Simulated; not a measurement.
# C₅H₆: single points with varied inputs

Aim: run C₅H₆ under a spread of inputs, and see what each costs and gives.

The runs use an electronic-structure code, Gaussian basis; the settings change from run to run.

### Step 1. The relaxed structure

The structure was relaxed beforehand with PBE0-D4 in a triple-zeta def2 set.

SMILES `C#CC1CC1`, 11 atoms, charge 0, spin multiplicity 1.

Atoms are counted from 1 here; the program's logs count them from 0.

Bond lengths: C1–C2 1.202 Å, C1–H6 1.064 Å, C2–C3 1.431 Å, C3–C4 1.509 Å, C3–C5 1.509 Å, C3–H7 1.085 Å, C4–C5 1.489 Å, C4–H8 1.083 Å, C4–H9 1.082 Å, C5–H10 1.083 Å, C5–H11 1.082 Å. Angles: C2–C1–H6 179.9°, C1–C2–C3 179.8°, C2–C3–C4 119.7°, C2–C3–C5 119.7°, C2–C3–H7 114.7°, C4–C3–C5 59.2°, C4–C3–H7 116.2°, C5–C3–H7 116.2°, C3–C4–C5 60.4°, C3–C4–H8 117.0°, C3–C4–H9 116.7°, C5–C4–H8 118.6°, C5–C4–H9 118.1°, H8–C4–H9 115.1°, C3–C5–C4 60.4°, C3–C5–H10 117.0°, C3–C5–H11 116.7°, C4–C5–H10 118.6° and more.

### Step 2. r2SCAN0/6-31G*

Options: density fitting with cc-pVTZ-jkfit, D4 dispersion.

File in.yaml:

```yaml
crystal:
  periodic: [false, false, false]
  atoms:
    - {symbol: C, position_ang: [-0.880067, 2.330649, 0.192422]}
    - {symbol: C, position_ang: [-0.254472, 1.307763, 0.273296]}
    - {symbol: C, position_ang: [0.486731, 0.087717, 0.365745]}
    - {symbol: C, position_ang: [-0.242616, -1.232858, 0.349777]}
    - {symbol: C, position_ang: [0.570938, -0.827979, -0.830303]}
    - {symbol: H, position_ang: [-1.432924, 3.236849, 0.122372]}
    - {symbol: H, position_ang: [1.370264, 0.139691, 0.992707]}
    - {symbol: H, position_ang: [0.136694, -2.012499, 0.997923]}
    - {symbol: H, position_ang: [-1.320279, -1.192543, 0.263036]}
    - {symbol: H, position_ang: [1.516437, -1.325844, -1.003425]}
    - {symbol: H, position_ang: [0.049283, -0.510944, -1.723538]}
basis:
  gaussian: {orbitals: "6-31G*", fitting: {mean_field: cc-pVTZ-jkfit}}
hamiltonian: {xc: {name: r2SCAN0}, dispersion: d4}
output: {forces: true}
```

Run with:

```console
$ dft run in.yaml --threads 4 --pin off --events-out ev --progress --plain --max-ram 10444MiB
```

The log of the run (excerpt; [...] marks lines left out):

```text
Functional definition: r2SCAN0
  name "r2SCAN0"
  cite "Bursch, Neugebauer, Ehlert & Grimme, J. Chem. Phys. 156, 134105 (2022) doi:10.1063/5.0086040"
  cite "Furness, Kaplan, Ning, Perdew & Sun, J. Phys. Chem. Lett. 11, 8208 (2020) doi:10.1021/acs.jpclett.0c02405"
  cite "Furness, Kaplan, Ning, Perdew & Sun, J. Phys. Chem. Lett. 11, 9248 (2020) doi:10.1021/acs.jpclett.0c03077"
  parent r2scan
[...]
575 factors; integrals over basis functions are off by at most 1.9e-1 eV
[...]
mean field -5276.03045100 eV, -193.8905428524 hartree, gradient 6.4e-5 eV, S^2 0.000000; 0 other end points of the search recorded, 0 dependent functions left out
[...]
reference -5276.03045614 eV, -193.8905430414 hartree; 18, 18 occupied and 69, 69 virtual orbitals, 575 factors
Total energy: -5276.08683039 eV, -193.8926147568 hartree
Atom 0 at    -0.880067     2.330649     0.192422 Å, force    -0.141575     0.236727    -0.015047 eV/Å
Atom 1 at    -0.254472     1.307763     0.273296 Å, force     0.054653    -0.103756     0.000766 eV/Å
Atom 2 at     0.486731     0.087717     0.365745 Å, force     0.082821    -0.020513     0.050483 eV/Å
Atom 3 at    -0.242616    -1.232858     0.349777 Å, force    -0.028228    -0.041270     0.014766 eV/Å
Atom 4 at     0.570938    -0.827979    -0.830303 Å, force     0.013699    -0.020450    -0.045887 eV/Å
Atom 5 at    -1.432924     3.236849     0.122372 Å, force     0.018877    -0.033543     0.001048 eV/Å
Atom 6 at     1.370264     0.139691     0.992707 Å, force    -0.010841    -0.028687    -0.017339 eV/Å
Atom 7 at     0.136694    -2.012499     0.997923 Å, force    -0.005925     0.014926    -0.013187 eV/Å
Atom 8 at    -1.320279    -1.192543     0.263036 Å, force     0.022711    -0.003460     0.002144 eV/Å
Atom 9 at     1.516437    -1.325844    -1.003425 Å, force    -0.018232     0.008791     0.004668 eV/Å
Atom 10 at     0.049283    -0.510944    -1.723538 Å, force     0.012040    -0.008765     0.017587 eV/Å
Dipole moment:     0.055697    -0.172634    -0.020735 e Å
```

It took 1.2 s on 4 threads of Arm Neoverse V2, shared host.

Largest force 0.276 eV/Å, dipole 0.88 D.

### Step 3. wB97/def2-TZVPD

Options: a point charge of -1.00 e beside it.

in.yaml: that of step 2 with these lines changed.

```diff
@@ -15,4 +15,3 @@
 basis:
-  gaussian: {orbitals: "6-31G*", fitting: {mean_field: cc-pVTZ-jkfit}}
-hamiltonian: {xc: {name: r2SCAN0}, dispersion: d4}
-output: {forces: true}
+  gaussian: {orbitals: def2-TZVPD, point_charges: [{charge: -1.00, position_ang: [5.536, 0.640, -0.168]}]}
+hamiltonian: {xc: {name: wB97}}
```

Launched as before.

The log of the run (excerpt; [...] marks lines left out):

```text
Functional definition: wB97
  name "wB97"
  cite "Chai & Head-Gordon, J. Chem. Phys. 128, 084106 (2008) doi:10.1063/1.2834918"
  cite "Becke, J. Chem. Phys. 107, 8554 (1997) doi:10.1063/1.475007"
[...]
  # The coefficients of nought are those of the uniform gas.
[...]
      + integral(e_c_pw_opposite_spin*poly(b97_u_opposite, 1, cos1, cos2, cos3, cos4))
1176 factors; their error is unknown
567 factors; integrals over basis functions are off by at most 2.1e-5 eV
[...]
mean field -5281.04361543 eV, -194.0747732471 hartree, gradient 5.6e-5 eV, S^2 0.000000; 0 other end points of the search recorded, 0 dependent functions left out
reference -5281.04360351 eV, -194.0747728090 hartree; 18, 18 occupied and 221, 221 virtual orbitals, 1176 factors
Total energy: -5281.04360351 eV, -194.0747728090 hartree
```

Run time: 4.9 s. Hardware: 4 threads of Arm Neoverse V2, shared host; peak memory 0.43 GiB.

### Step 4. PBE0-DH/x2c-TZVPPall

Options: multiplicity 3.

in.yaml: that of step 3 with these lines changed.

```diff
@@ -15,3 +15,4 @@
 basis:
-  gaussian: {orbitals: def2-TZVPD, point_charges: [{charge: -1.00, position_ang: [5.536, 0.640, -0.168]}]}
-hamiltonian: {xc: {name: wB97}}
+  gaussian: {orbitals: x2c-TZVPPall}
+magnetization: {spin_polarized: true, initial_magnetization: 2}
+hamiltonian: {xc: {name: PBE0-DH}}
```

The command is unchanged.

The log of the run (excerpt; [...] marks lines left out):

```text
Functional definition: PBE0-DH
  name "PBE0-DH"
  cite "Brémond & Adamo, J. Chem. Phys. 135, 024106 (2011) doi:10.1063/1.3604569"
  cite "Perdew, Burke & Ernzerhof, Phys. Rev. Lett. 77, 3865 (1996) doi:10.1103/PhysRevLett.77.3865"
[...]
1414 factors; integrals over basis functions are off by at most 9.6e-4 eV
[...]
mean field -5269.00213405 eV, -193.6322569683 hartree, gradient 1.2e-9 eV, S^2 2.013768; 4 other end points of the search recorded, 0 dependent functions left out
5 core orbitals not correlated: weight in the atoms' cores, before any rotation towards them, 1.000 or more for the frozen orbitals, at most 0.000 for the correlated occupied ones
reference -5269.00215507 eV, -193.6322577409 hartree; 14, 12 occupied and 220, 222 virtual orbitals, 1414 factors
second order -25.27527162 eV of doubles, -0.00000000 eV of singles
Total energy: -5272.16156402 eV, -193.7483638784 hartree
Relativity: scalar
```

Run time: 40 s. Hardware: 4 threads of Arm Neoverse V2, shared host; peak memory 0.86 GiB.

⟨S²⟩ 2.014.

### Step 5. BLYP/def2-SVP

Options: atoms shaken by 0.15 Å.

File in.yaml:

```yaml
crystal:
  periodic: [false, false, false]
  atoms:
    - {symbol: C, position_ang: [-0.836344, 2.220000, 0.149071]}
    - {symbol: C, position_ang: [-0.267576, 1.380154, -0.038404]}
    - {symbol: C, position_ang: [0.354981, 0.060174, 0.385694]}
    - {symbol: C, position_ang: [-0.091557, -1.249990, 0.493899]}
    - {symbol: C, position_ang: [0.740925, -0.648034, -0.991624]}
    - {symbol: H, position_ang: [-1.328361, 3.344863, 0.153169]}
    - {symbol: H, position_ang: [1.135790, -0.030247, 1.138154]}
    - {symbol: H, position_ang: [0.219156, -1.994762, 0.984861]}
    - {symbol: H, position_ang: [-1.213587, -1.076300, 0.326501]}
    - {symbol: H, position_ang: [1.458617, -1.478082, -1.316510]}
    - {symbol: H, position_ang: [0.078130, -0.603548, -1.682463]}
basis:
  gaussian: {orbitals: def2-SVP}
hamiltonian: {xc: {name: BLYP}}
output: {forces: true}
```

The command is unchanged.

The log of the run (excerpt; [...] marks lines left out):

```text
Functional definition: BLYP
  name "BLYP"
  cite "Becke, Phys. Rev. A 38, 3098 (1988) doi:10.1103/PhysRevA.38.3098"
  cite "Lee, Yang & Parr, Phys. Rev. B 37, 785 (1988) doi:10.1103/PhysRevB.37.785"
[...]
1138 factors; their error is unknown
[...]
mean field -5266.36467308 eV, -193.5353320656 hartree, gradient 1.4e-5 eV, S^2 0.000000; 0 other end points of the search recorded, 0 dependent functions left out
[...]
reference -5266.36496683 eV, -193.5353428605 hartree; 18, 18 occupied and 82, 82 virtual orbitals, 1138 factors
Total energy: -5266.36496683 eV, -193.5353428605 hartree
Atom 0 at    -0.836344     2.220000     0.149071 Å, force   -19.813470    32.456609     4.474002 eV/Å
Atom 1 at    -0.267576     1.380154    -0.038404 Å, force    18.033791   -30.232436    -1.930324 eV/Å
Atom 2 at     0.354981     0.060174     0.385694 Å, force     4.745727     3.237470    -2.541113 eV/Å
Atom 3 at    -0.091557    -1.249990     0.493899 Å, force    -8.438427     5.033821    -7.780435 eV/Å
Atom 4 at     0.740925    -0.648034    -0.991624 Å, force     4.273181    -3.495848     6.745125 eV/Å
Atom 5 at    -1.328361     3.344863     0.153169 Å, force     1.260081    -3.554856     0.160782 eV/Å
Atom 6 at     1.135790    -0.030247     1.138154 Å, force     1.352449     2.173763     0.110552 eV/Å
Atom 7 at     0.219156    -1.994762     0.984861 Å, force     3.118493    -5.945305     4.426864 eV/Å
Atom 8 at    -1.213587    -1.076300     0.326501 Å, force     0.670586    -1.919688     0.109102 eV/Å
Atom 9 at     1.458617    -1.478082    -1.316510 Å, force     0.111704     1.307825     1.128498 eV/Å
Atom 10 at     0.078130    -0.603548    -1.682463 Å, force    -5.314115     0.938646    -4.903053 eV/Å
Dipole moment:    -0.060814    -0.028195     0.140754 e Å
```

Wall time 0.75 s (4 threads of Arm Neoverse V2, shared host).

Largest force 38.289 eV/Å, dipole 0.75 D.

### Step 6. RPBE/cc-pVDZ

Options: coordinates scaled by 0.96, high accuracy.

File in.yaml:

```yaml
crystal:
  periodic: [false, false, false]
  atoms:
    - {symbol: C, position_ang: [-0.844864, 2.237423, 0.184725]}
    - {symbol: C, position_ang: [-0.244293, 1.255452, 0.262364]}
    - {symbol: C, position_ang: [0.467262, 0.084208, 0.351115]}
    - {symbol: C, position_ang: [-0.232912, -1.183544, 0.335786]}
    - {symbol: C, position_ang: [0.548101, -0.794859, -0.797091]}
    - {symbol: H, position_ang: [-1.375607, 3.107375, 0.117477]}
    - {symbol: H, position_ang: [1.315454, 0.134103, 0.952999]}
    - {symbol: H, position_ang: [0.131227, -1.931999, 0.958006]}
    - {symbol: H, position_ang: [-1.267468, -1.144842, 0.252515]}
    - {symbol: H, position_ang: [1.455779, -1.272811, -0.963288]}
    - {symbol: H, position_ang: [0.047311, -0.490506, -1.654597]}
basis:
  gaussian: {orbitals: cc-pVDZ}
hamiltonian: {xc: {name: RPBE}}
accuracy: high
output: {forces: true}
```

The command is unchanged.

The log of the run (excerpt; [...] marks lines left out):

```text
Functional definition: RPBE
  name "RPBE"
  cite "Hammer, Hansen & Nørskov, Phys. Rev. B 59, 7413 (1999) doi:10.1103/PhysRevB.59.7413"
  cite "Perdew, Burke & Ernzerhof, Phys. Rev. Lett. 77, 3865 (1996) doi:10.1103/PhysRevLett.77.3865"
[...]
2338 factors; integrals over basis functions are off by at most 3.1e-9 eV
[...]
mean field -5279.70487950 eV, -194.0255756090 hartree, gradient 4.8e-8 eV, S^2 0.000000; 0 other end points of the search recorded, 0 dependent functions left out
[...]
reference -5279.70488296 eV, -194.0255757361 hartree; 18, 18 occupied and 82, 82 virtual orbitals, 2338 factors
Total energy: -5279.70488296 eV, -194.0255757361 hartree
Atom 0 at    -0.844864     2.237423     0.184725 Å, force    -3.358287     5.505603    -0.428728 eV/Å
Atom 1 at    -0.244293     1.255452     0.262364 Å, force     2.934248    -4.543515     0.466047 eV/Å
Atom 2 at     0.467262     0.084208     0.351115 Å, force     0.783477     0.851628     0.832898 eV/Å
Atom 3 at    -0.232912    -1.183544     0.335786 Å, force    -1.073667    -1.397088     0.840802 eV/Å
Atom 4 at     0.548101    -0.794859    -0.797091 Å, force     0.709576    -0.509610    -1.745894 eV/Å
Atom 5 at    -1.375607     3.107375     0.117477 Å, force    -1.341229     2.193349    -0.172363 eV/Å
Atom 6 at     1.315454     0.134103     0.952999 Å, force     1.996332     0.114019     1.415441 eV/Å
Atom 7 at     0.131227    -1.931999     0.958006 Å, force     0.771394    -1.778009     1.455274 eV/Å
Atom 8 at    -1.267468    -1.144842     0.252515 Å, force    -2.421878     0.011294    -0.137117 eV/Å
Atom 9 at     1.455779    -1.272811    -0.963288 Å, force     2.098744    -1.117455    -0.470026 eV/Å
Atom 10 at     0.047311    -0.490506    -1.654597 Å, force    -1.098711     0.669785    -2.056336 eV/Å
Dipole moment:     0.075740    -0.181937    -0.010129 e Å
```

It took 2.5 s on 4 threads of Arm Neoverse V2, shared host; peak memory 0.28 GiB.

Largest force 6.463 eV/Å, dipole 0.95 D.

[end of part 1 of 2]
